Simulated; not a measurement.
Property card for Bi

Bi:
```
CELL_PARAMETERS angstrom
      2.24670     1.29713     3.83333
     -2.24670     1.29713     3.83333
      0.00000    -2.59427     3.83333
ATOMIC_POSITIONS crystal
  Bi 0.23717 0.23717 0.23717
  Bi 0.76283 0.76283 0.76283
```

Space group R-3m (No. 166), A7 (α-As type); conventional cell a = 4.4934 Å, b = 4.4934 Å, c = 11.5000 Å, α = 90.00°, β = 90.00°, γ = 120.00°.

Method: the unnamed program at the LDA level (PAW). Geometry: relaxed at this level of theory. Other levels are named where they apply.

Cell and energy:

| Quantity | Result |
|---|---|
| Volume per atom | 33.51 Å³ |
| Density | 10.35 g/cm³ |

Electronic structure:

| Item | Result |
|---|---|
| Electronic character | no gap, with almost no states at the Fermi level (zero-gap or semimetallic) |
| Density of states at the Fermi level | 0.02 states/eV per atom (mean over ±0.08 eV) |

Mechanics:

| Property | Result |
|---|---|
| Bulk modulus (Birch–Murnaghan fit) | 41.3 GPa |
| Pressure derivative B′ | 6.6 |
| Elastic constants (relaxed ions, GPa) | C11 = 76.6, C12 = 34.4, C13 = 30.3, C14 = -6.5, C33 = 46.5, C44 = 11.7 |
| Mechanical stability | stable (all eigenvalues of C positive) |
| Hill bulk and shear moduli | 41.8 and 14.2 GPa |
| Young's modulus | 38.3 GPa |
| Poisson's ratio | 0.35 |
| Debye temperature from the elastic constants | 122 K |

Phonons:

| Quantity | Value |
|---|---|
| Highest zone-centre frequency | 96 cm^-1 |
| Zone-centre stability | no imaginary mode at Γ |

Measured values beside these (the calculation is for a static lattice, so differences also hold thermal and zero-point effects unless the basis says static lattice):

| quantity | measured | LDA | basis and source |
|---|---|---|---|
| V (Å³/atom) | 35.13 | 33.51 | static lattice; 0 K; as given in K. Lejaeghere, V. Van Speybroeck, G. Van Oost et al., Critical reviews in solid state and materials sciences (2013), arXiv:1204.2733 |
| B₀ (GPa) | 32.1 | 41.3 | static lattice; 0 K; as given in K. Lejaeghere, V. Van Speybroeck, G. Van Oost et al., Critical reviews in solid state and materials sciences (2013), arXiv:1204.2733 |
| C11 (GPa) | 69.3 | 76.6 | 0 K or low temperature; 4 K; as given in B. Arnaud, S. Lebègue, G. Raffy, Physical review. B. (2016), arXiv:1602.08959 |
| C12 (GPa) | 24.5 | 34.4 | 0 K or low temperature; 4 K; as given in B. Arnaud, S. Lebègue, G. Raffy, Physical review. B. (2016), arXiv:1602.08959 |
| C13 (GPa) | 25.4 | 30.3 | 0 K or low temperature; 4 K; as given in B. Arnaud, S. Lebègue, G. Raffy, Physical review. B. (2016), arXiv:1602.08959 |
| C33 (GPa) | 40.4 | 46.5 | 0 K or low temperature; 4 K; as given in B. Arnaud, S. Lebègue, G. Raffy, Physical review. B. (2016), arXiv:1602.08959 |
| C44 (GPa) | 13.5 | 11.7 | 0 K or low temperature; 4 K; as given in B. Arnaud, S. Lebègue, G. Raffy, Physical review. B. (2016), arXiv:1602.08959 |

The LDA relaxation kept the symmetry of its start. As this level gives no gap, shear constants depend on the k-mesh and smearing (Fermi–Dirac, 0.1 eV here). As this level gives no gap, phonon frequencies hold no LO–TO term and depend on the k-mesh and smearing (Fermi–Dirac, 0.1 eV here). Axis ratios of metals converge slowly with the k-mesh, so a and c are less sure than the volume. Spin–orbit coupling is left out wherever it is not named.

Potentials: the earlier of the program's two PAW sets. The files were generated under PBE; for other functionals the program regenerates the frozen cores, and for LDA and PBEsol the local potential too.
